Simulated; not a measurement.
**Grey tin (α-Sn): properties by level of theory**

Reference values: lattice constant a 6.477 Å (measured, static lattice: zero-point anharmonic expansion removed; as tabulated in Mejia-Rodriguez and Trickey (2018), arXiv:1807.09216); bulk modulus 42.8 GPa (measured, 0 K value with the zero-point phonon effect removed; as tabulated in Mejia-Rodriguez and Trickey (2018), arXiv:1807.09216); band gap 0 eV (measured, temperature not stated, not corrected to a static lattice; as tabulated in Das et al. (2018), arXiv:1807.05623).

```csv
level (code),equilibrium lattice constant a (Å),bulk modulus B0 (GPa),band gap (eV)
PBE+SOC,6.655,35.5,0.00
rVV10,6.686,35.2,0.00
r²SCAN,6.566,42.9,0.00
LC-ωPBE,6.392,63.1,4.24
r²SCAN0,6.503,48.4,0.54
Hartree–Fock,6.605,51.4,4.87
```

Differences from the reference values (errors of the level alone only where the reference is corrected to a static lattice):

| level | lattice constant a (%) | bulk modulus (%) |
|---|---|---|
| PBE+SOC | +2.75 | -17.1 |
| rVV10 | +3.23 | -17.8 |
| r²SCAN | +1.37 | +0.2 |
| LC-ωPBE | -1.31 | +47 |
| r²SCAN0 | +0.40 | +13.1 |
| Hartree–Fock | +1.98 | +20 |

Nearest: lattice constant a, r²SCAN0; bulk modulus, not ranked (one source).

Computed values are for a static lattice. Spin–orbit coupling is included only where a level's name says +SOC; with heavier elements it mostly lowers gaps and can invert bands. A gap of zero means that the bands touch or overlap; how far they overlap is not shown. Band gaps are at the measured cell, except rVV10 at the level's own relaxed cell; LC-ωPBE at the level's own relaxed cell. Cutoffs and k meshes differ between the levels. The program's density-functional and Hartree–Fock values are scalar-relativistic unless marked +SOC, with PAW data made under PBE.

The program's density-functional and Hartree–Fock values are scalar-relativistic unless marked +SOC, with PAW data made under PBE.

Differences are worked out from the printed values.

The computed numbers hold no vibrational or temperature effects.

The program is an electronic-structure code.
